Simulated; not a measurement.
# Property card for TaRh$_{3}$

TaRh$_{3}$:
```xyz
4
Lattice="3.8638 0.0000 0.0000 0.0000 3.8638 0.0000 0.0000 0.0000 3.8638" Properties=species:S:1:pos:R:3 pbc="T T T"
Rh     0.0000     1.9319     1.9319
Rh     1.9319     0.0000     1.9319
Rh     1.9319     1.9319     0.0000
Ta     0.0000     0.0000     0.0000
```

Space group Pm-3m (No. 221), Cu3Au type; conventional cell a = b = c = 3.864 Å, α = β = γ = 90.00°.

Method: the unnamed program at the r²SCAN level (PAW). Structure relaxed to zero pressure with the same functional. Other levels are named where they apply.

### Cell and energy

| Item | Value |
|---|---|
| Volume per atom | 14.42 Å³ |
| Density | 14.10 g/cm³ |
| Formation energy from the elements (no fitted shifts) | -0.65 eV/atom |

### Electronic structure

| Property | Result |
|---|---|
| Electronic character | metallic (no gap) |
| Density of states at the Fermi level | 0.46 states/eV per atom (mean over ±0.08 eV) |
| Gap with spin–orbit coupling | none (metallic) |

### Mechanics

| Quantity | Value |
|---|---|
| Bulk modulus (Birch–Murnaghan fit) | 285 GPa |
| Pressure derivative B′ | 4.7 |

### Charges

| Property | Result |
|---|---|
| Bader charges | Rh -0.53, Ta +1.59 e |

Measured values beside these (the calculation is for a static lattice, so differences also hold thermal and zero-point effects unless the basis says static lattice):

| quantity | measured | r²SCAN | basis and source |
|---|---|---|---|
| ΔH_f (eV/atom) | -0.15 | -0.65 | room temperature; 298 K; as given in Amanda Wang, Ryan Kingsbury, Matthew McDermott et al., Scientific Reports (2021), doi:10.1038/s41598-021-94550-5 |

The workflow started from an entry of the Crystallography Open Database (COD). Its standing as an ambient phase is unchecked. The cell was relaxed with r²SCAN under the symmetry of its start; whether a distortion lowers the energy is not shown. No spin polarisation was allowed. The references are the lowest solids computed at this level, not always the standard phases. Scalar-relativistic: spin–orbit coupling is off unless named, which matters more the heavier the elements.

Potentials: the later of the program's two PAW sets.
